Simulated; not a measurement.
# The oxygen atom (triplet): density functionals in aug-cc-pVTZ, part 2 of 2

Gaussian basis; aug-cc-pVTZ, all electrons in the functionals, frozen cores in the correlation of double hybrids and RPA.

### 11 r2SCAN0 (unrestricted)

in.yaml

```yaml
crystal:
  periodic: [false, false, false]
  atoms:
    - {symbol: O, position_ang: [0.000000, 0.000000, 0.000000]}
basis:
  gaussian: {orbitals: aug-cc-pVTZ}
magnetization: {spin_polarized: true, initial_magnetization: 2}
hamiltonian: {xc: {name: r2SCAN0}}
```

Launch:

```console
dft run in.yaml --threads 1 --pin off --events-out ev --progress --plain --max-ram 2393MiB
```

The program printed:

```text
Functional definition: r2SCAN0
  name "r2SCAN0"
  cite "Bursch, Neugebauer, Ehlert & Grimme, J. Chem. Phys. 156, 134105 (2022) doi:10.1063/5.0086040"
  cite "Furness, Kaplan, Ning, Perdew & Sun, J. Phys. Chem. Lett. 11, 8208 (2020) doi:10.1021/acs.jpclett.0c02405"
  cite "Furness, Kaplan, Ning, Perdew & Sun, J. Phys. Chem. Lett. 11, 9248 (2020) doi:10.1021/acs.jpclett.0c03077"
  parent r2scan
  parameter a = 0.25
  parameter k0 = 0.174
  parameter k1 = 0.065
  parameter a1 = 4.9479
  exchange = (1 - a)*r2scan_x(k0 = k0, k1 = k1, a1 = a1) + a*exact_x
  correlation = r2scan_c
219 factors; their error is unknown
mean field evaluation 1: about -2042.1620 eV, gradient 7.9e0 eV
mean field evaluation 2: about -2042.2996 eV, gradient 2.8e0 eV
mean field evaluation 4: about -2042.3253 eV, gradient 7.8e-2 eV
mean field evaluation 8: about -2042.3253 eV, gradient 3.1e-3 eV
mean field -2042.32525833 eV, -75.0540689057 hartree, gradient 3.0e-5 eV, S^2 2.006001; 0 other end points of the search recorded, 0 dependent functions left out
reference -2042.32527031 eV, -75.0540693460 hartree; 5, 3 occupied and 41, 43 virtual orbitals, 219 factors
Total energy: -2042.32527031 eV, -75.0540693460 hartree
```

Wall time 0.36 s (1 thread of Intel Xeon 6975P-C, shared host).

From the report: ⟨S²⟩ of the determinant 2.006 (pure triplet: 2.00).

### 12 BHLYP (unrestricted)

Edit in.yaml of step 11 so:

```diff
@@ -7,2 +7,2 @@
 magnetization: {spin_polarized: true, initial_magnetization: 2}
-hamiltonian: {xc: {name: r2SCAN0}}
+hamiltonian: {xc: {name: BHLYP}}
```

Same command.

The program printed:

```text
Functional definition: BHLYP
  name "BHLYP"
  cite "Becke, J. Chem. Phys. 98, 1372 (1993) doi:10.1063/1.464304"
  cite "Becke, Phys. Rev. A 38, 3098 (1988) doi:10.1103/PhysRevA.38.3098"
  cite "Lee, Yang & Parr, Phys. Rev. B 37, 785 (1988) doi:10.1103/PhysRevB.37.785"
  parameter a = 0.5
  exchange = (1 - a)*b88_x + a*exact_x
  correlation = lyp_c
234 factors; their error is unknown
mean field evaluation 1: about -2042.7554 eV, gradient 6.4e0 eV
mean field evaluation 2: about -2042.8729 eV, gradient 1.3e0 eV
mean field evaluation 4: about -2042.8832 eV, gradient 1.2e-1 eV
mean field evaluation 8: about -2042.8839 eV, gradient 4.6e-4 eV
mean field -2042.88388173 eV, -75.0745979372 hartree, gradient 5.5e-5 eV, S^2 2.004905; 0 other end points of the search recorded, 0 dependent functions left out
reference -2042.88399325 eV, -75.0746020356 hartree; 5, 3 occupied and 41, 43 virtual orbitals, 234 factors
Total energy: -2042.88399325 eV, -75.0746020356 hartree
```

Run time: 0.18 s. Hardware: 1 thread of Intel Xeon 6975P-C, shared host.

From the report: ⟨S²⟩ of the determinant 2.005 (pure triplet: 2.00).

### 13 CAM-B3LYP (unrestricted)

Edit in.yaml of step 12 so:

```diff
@@ -7,2 +7,2 @@
 magnetization: {spin_polarized: true, initial_magnetization: 2}
-hamiltonian: {xc: {name: BHLYP}}
+hamiltonian: {xc: {name: CAM-B3LYP}}
```

Launched as before.

The program printed, shortened:

```text
Functional definition: CAM-B3LYP
  name "CAM-B3LYP"
  cite "Yanai, Tew & Handy, Chem. Phys. Lett. 393, 51 (2004) doi:10.1016/j.cplett.2004.06.011"
  cite "Iikura, Tsuneda, Yanai & Hirao, J. Chem. Phys. 115, 3540 (2001) doi:10.1063/1.1383587"
  cite "Becke, Phys. Rev. A 38, 3098 (1988) doi:10.1103/PhysRevA.38.3098"
  cite "Lee, Yang & Parr, Phys. Rev. B 37, 785 (1988) doi:10.1103/PhysRevB.37.785"
  cite "Vosko, Wilk & Nusair, Can. J. Phys. 58, 1200 (1980) doi:10.1139/p80-159"
[...]
  # Exact exchange under (alpha + beta erf(omega r))/r, Becke's under what is left of 1/r.
[...]
219 factors; their error is unknown
55 factors; integrals over basis functions are off by at most 6.8e-5 eV
[...]
mean field -2042.79012663 eV, -75.0711525007 hartree, gradient 1.4e-5 eV, S^2 2.003911; 0 other end points of the search recorded, 0 dependent functions left out
reference -2042.79021098 eV, -75.0711556004 hartree; 5, 3 occupied and 41, 43 virtual orbitals, 219 factors
Total energy: -2042.79021098 eV, -75.0711556004 hartree
```

It took 0.21 s on 1 thread of Intel Xeon 6975P-C, shared host.

From the report: ⟨S²⟩ of the determinant 2.004 (pure triplet: 2.00).

### 14 wB97X-V (unrestricted)

Edit in.yaml of step 13 so:

```diff
@@ -7,2 +7,2 @@
 magnetization: {spin_polarized: true, initial_magnetization: 2}
-hamiltonian: {xc: {name: CAM-B3LYP}}
+hamiltonian: {xc: {name: wB97X-V}}
```

The command is unchanged.

The program printed, shortened:

```text
Functional definition: wB97X-V
  name "wB97X-V"
  cite "Mardirossian & Head-Gordon, Phys. Chem. Chem. Phys. 16, 9904 (2014) doi:10.1039/C3CP54374A"
  cite "Becke, J. Chem. Phys. 107, 8554 (1997) doi:10.1063/1.475007"
  cite "Vydrov & Van Voorhis, J. Chem. Phys. 133, 244103 (2010) doi:10.1063/1.3521275"
[...]
      + integral(e_c_pw_opposite_spin*poly(b97_u_opposite, cos0, cos1)) + vv10(b, c)
219 factors; their error is unknown
45 factors; integrals over basis functions are off by at most 1.6e-4 eV
[...]
mean field -2042.65359880 eV, -75.0661351957 hartree, gradient 3.6e-5 eV, S^2 2.004053; 0 other end points of the search recorded, 0 dependent functions left out
reference -2042.65359783 eV, -75.0661351601 hartree; 5, 3 occupied and 41, 43 virtual orbitals, 219 factors
Total energy: -2042.65359783 eV, -75.0661351601 hartree
```

It took 0.42 s on 1 thread of Intel Xeon 6975P-C, shared host.

From the report: ⟨S²⟩ of the determinant 2.004 (pure triplet: 2.00).

### 15 wB97M-V (unrestricted)

Edit in.yaml of step 14 so:

```diff
@@ -7,2 +7,3 @@
 magnetization: {spin_polarized: true, initial_magnetization: 2}
-hamiltonian: {xc: {name: wB97X-V}}
+hamiltonian: {xc: {name: wB97M-V}}
+output: {orbitals: {seedname: orbitals}}
```

Same command.

The program printed, shortened:

```text
Functional definition: wB97M-V
  name "wB97M-V"
  cite "Mardirossian & Head-Gordon, J. Chem. Phys. 144, 214110 (2016) doi:10.1063/1.4952647"
  cite "Becke, J. Chem. Phys. 107, 8554 (1997) doi:10.1063/1.475007"
  cite "Vydrov & Van Voorhis, J. Chem. Phys. 133, 244103 (2010) doi:10.1063/1.3521275"
  # Of w^i u^j: cxij and so on, Table III.
[...]
  gx(w, u) = 1 - cx + cx01*u + cx10*w
  gss(w, u) = css00 + css04*u^4 + css10*w + css20*w^2 + css43*w^4*u^3
  gos(w, u) = cos00 + cos10*w + (cos20 + cos21*u)*w^2 + (cos60 + cos61*u)*w^6
[...]
      + integral(e_c_pw_mod_opposite_spin*gos(b97_w_opposite, b97_u_opposite)) + vv10(b, c)
219 factors; their error is unknown
45 factors; integrals over basis functions are off by at most 1.6e-4 eV
[...]
mean field -2042.89477582 eV, -75.0749982875 hartree, gradient 2.8e-5 eV, S^2 2.004407; 0 other end points of the search recorded, 0 dependent functions left out
reference -2042.89481954 eV, -75.0749998943 hartree; 5, 3 occupied and 41, 43 virtual orbitals, 219 factors
Total energy: -2042.89481954 eV, -75.0749998943 hartree
```

Wall time 0.36 s (1 thread of Intel Xeon 6975P-C, shared host).

From the report: ⟨S²⟩ of the determinant 2.004 (pure triplet: 2.00).

### 16 HSE06 (unrestricted)

Edit in.yaml of step 15 so:

```diff
@@ -7,3 +7,2 @@
 magnetization: {spin_polarized: true, initial_magnetization: 2}
-hamiltonian: {xc: {name: wB97M-V}}
-output: {orbitals: {seedname: orbitals}}
+hamiltonian: {xc: {name: HSE06}}
```

Same command.

The program printed, shortened:

```text
Functional definition: HSE06
  name "HSE06"
  cite "Heyd, Scuseria & Ernzerhof, J. Chem. Phys. 118, 8207 (2003) doi:10.1063/1.1564060"
  cite "Krukau, Vydrov, Izmaylov & Scuseria, J. Chem. Phys. 125, 224106 (2006) doi:10.1063/1.2404663"
  cite "Heyd & Scuseria, J. Chem. Phys. 120, 7274 (2004) doi:10.1063/1.1668634"
  cite "Ernzerhof & Perdew, J. Chem. Phys. 109, 3313 (1998) doi:10.1063/1.476928"
  cite "Perdew, Burke & Ernzerhof, Phys. Rev. Lett. 77, 3865 (1996) doi:10.1103/PhysRevLett.77.3865"
  parent pbe
[...]
  # The whole range is PBE's own exchange, as in plane waves. The composition of these papers is wPBEh.
[...]
219 factors; their error is unknown
14 factors; integrals over basis functions are off by at most 8.0e-5 eV
[...]
mean field -2041.20291196 eV, -75.0128234374 hartree, gradient 5.9e-5 eV, S^2 2.003984; 0 other end points of the search recorded, 0 dependent functions left out
reference -2041.20295029 eV, -75.0128248459 hartree; 5, 3 occupied and 41, 43 virtual orbitals, 219 factors
Total energy: -2041.20295029 eV, -75.0128248459 hartree
```

Wall time 0.21 s (1 thread of Intel Xeon 6975P-C, shared host).

From the report: ⟨S²⟩ of the determinant 2.004 (pure triplet: 2.00).

### 17 B2PLYP (unrestricted)

Edit in.yaml of step 16 so:

```diff
@@ -7,2 +7,3 @@
 magnetization: {spin_polarized: true, initial_magnetization: 2}
-hamiltonian: {xc: {name: HSE06}}
+hamiltonian: {xc: {name: B2PLYP}}
+correlation: {electrons: outside_noble_gas}
```

The command is unchanged.

The program printed, shortened:

```text
Functional definition: B2PLYP
  name "B2PLYP"
  cite "Grimme, J. Chem. Phys. 124, 034108 (2006) doi:10.1063/1.2148954"
  cite "Becke, Phys. Rev. A 38, 3098 (1988) doi:10.1103/PhysRevA.38.3098"
  cite "Lee, Yang & Parr, Phys. Rev. B 37, 785 (1988) doi:10.1103/PhysRevB.37.785"
[...]
279 factors; integrals over basis functions are off by at most 1.7e-4 eV
[...]
mean field -2040.98300809 eV, -75.0047421192 hartree, gradient 8.5e-7 eV, S^2 2.005511; 0 other end points of the search recorded, 0 dependent functions left out
1 core orbitals not correlated: weight in the atoms' cores, before any rotation towards them, 1.000 or more for the frozen orbitals, at most 0.000 for the correlated occupied ones
reference -2040.98311231 eV, -75.0047459493 hartree; 4, 2 occupied and 41, 43 virtual orbitals, 279 factors
second order -4.66156353 eV of doubles, -0.00000000 eV of singles
Total energy: -2042.24173446 eV, -75.0509994603 hartree
```

Run time: 0.24 s. Hardware: 1 thread of Intel Xeon 6975P-C, shared host.

From the report: ⟨S²⟩ of the determinant 2.006 (pure triplet: 2.00).

### 18 PBE-QIDH (unrestricted)

Edit in.yaml of step 17 so:

```diff
@@ -7,3 +7,3 @@
 magnetization: {spin_polarized: true, initial_magnetization: 2}
-hamiltonian: {xc: {name: B2PLYP}}
+hamiltonian: {xc: {name: PBE-QIDH}}
 correlation: {electrons: outside_noble_gas}
```

Launched as before.

The program printed, shortened:

```text
Functional definition: PBE-QIDH
  name "PBE-QIDH"
  cite "Brémond, Sancho-García, Pérez-Jiménez & Adamo, J. Chem. Phys. 141, 031101 (2014) doi:10.1063/1.4890314"
  cite "Perdew, Burke & Ernzerhof, Phys. Rev. Lett. 77, 3865 (1996) doi:10.1103/PhysRevLett.77.3865"
[...]
279 factors; integrals over basis functions are off by at most 1.7e-4 eV
[...]
mean field -2039.65253335 eV, -74.9558480744 hartree, gradient 3.1e-6 eV, S^2 2.006147; 0 other end points of the search recorded, 0 dependent functions left out
1 core orbitals not correlated: weight in the atoms' cores, before any rotation towards them, 1.000 or more for the frozen orbitals, at most 0.000 for the correlated occupied ones
reference -2039.65254394 eV, -74.9558484636 hartree; 4, 2 occupied and 41, 43 virtual orbitals, 279 factors
second order -4.37540263 eV of doubles, -0.00000000 eV of singles
Total energy: -2041.11101148 eV, -75.0094461572 hartree
```

It took 0.24 s on 1 thread of Intel Xeon 6975P-C, shared host.

From the report: ⟨S²⟩ of the determinant 2.006 (pure triplet: 2.00).

### 19 RPA-PBE

in.yaml

```yaml
crystal:
  periodic: [false, false, false]
  atoms:
    - {symbol: O, position_ang: [0.000000, 0.000000, 0.000000]}
basis:
  gaussian: {orbitals: aug-cc-pVTZ}
magnetization: {spin_polarized: true, initial_magnetization: 2}
hamiltonian: {xc: {name: PBE}}
correlation: {method: rpa, electrons: outside_noble_gas}
```

Launched as before.

The program printed, shortened:

```text
Functional definition: PBE
  name "PBE"
  cite "Perdew, Burke & Ernzerhof, Phys. Rev. Lett. 77, 3865 (1996) doi:10.1103/PhysRevLett.77.3865"
  parent pbe
[...]
279 factors; integrals over basis functions are off by at most 1.7e-4 eV
[...]
mean field -2041.06601324 eV, -75.0077925022 hartree, gradient 1.0e-6 eV, S^2 2.003245; 7 other end points of the search recorded, 0 dependent functions left out
1 core orbitals not correlated: weight in the atoms' cores, before any rotation towards them, 1.000 or more for the frozen orbitals, at most 0.000 for the correlated occupied ones
reference -2035.58120766 eV, -74.8062296149 hartree; 4, 2 occupied and 41, 43 virtual orbitals, 279 factors
Total energy: -2043.03780907 eV, -75.0802546626 hartree
```

Run time: 0.51 s. Hardware: 1 thread of Intel Xeon 6975P-C, shared host.

From the report: ⟨S²⟩ of the determinant 2.003 (pure triplet: 2.00).

### 20 Side by side

| functional | energy (eV) | ⟨S²⟩ | time |
| --- | --- | --- | --- |
| SPW92 | -2027.8404 | 2.004 | 0.15 s |
| PBE | -2041.0661 | 2.003 | 0.33 s |
| BLYP | -2043.1239 | 2.003 | 0.48 s |
| revPBE | -2042.7395 | 2.004 | 0.27 s |
| r2SCAN | -2042.3939 | 2.006 | 0.36 s |
| B97M-V | -2042.7465 | 2.007 | 0.36 s |
| PBE0 | -2041.2969 | 2.004 | 0.18 s |
| B3LYP | -2043.4167 | 2.004 | 0.18 s |
| r2SCANh | -2042.3653 | 2.006 | 0.39 s |
| r2SCAN0 | -2042.3253 | 2.006 | 0.36 s |
| BHLYP | -2042.8840 | 2.005 | 0.18 s |
| CAM-B3LYP | -2042.7902 | 2.004 | 0.21 s |
| wB97X-V | -2042.6536 | 2.004 | 0.42 s |
| wB97M-V | -2042.8948 | 2.004 | 0.36 s |
| HSE06 | -2041.2030 | 2.004 | 0.21 s |
| B2PLYP | -2042.2417 | 2.006 | 0.24 s |
| PBE-QIDH | -2041.1110 | 2.006 | 0.24 s |
| RPA-PBE | -2043.0378 | 2.003 | 0.51 s |

Orbital levels of the runs that wrote orbitals: PBE HOMO -7.60, LUMO -6.50 eV; PBE0 HOMO -9.48, LUMO -4.31 eV; wB97M-V HOMO -12.00, LUMO -2.08 eV.

### 21 Results

What follows sums up all 2 parts.

| quantity | value |
| --- | --- |
| spread of total energies | 15.6 eV |
| quickest, slowest | SPW92 0.15 s, RPA-PBE 0.51 s |

Total energies of different functionals can't be ranked; only differences within one functional count. These atomic energies are the zero for atomisation energies at the same level.
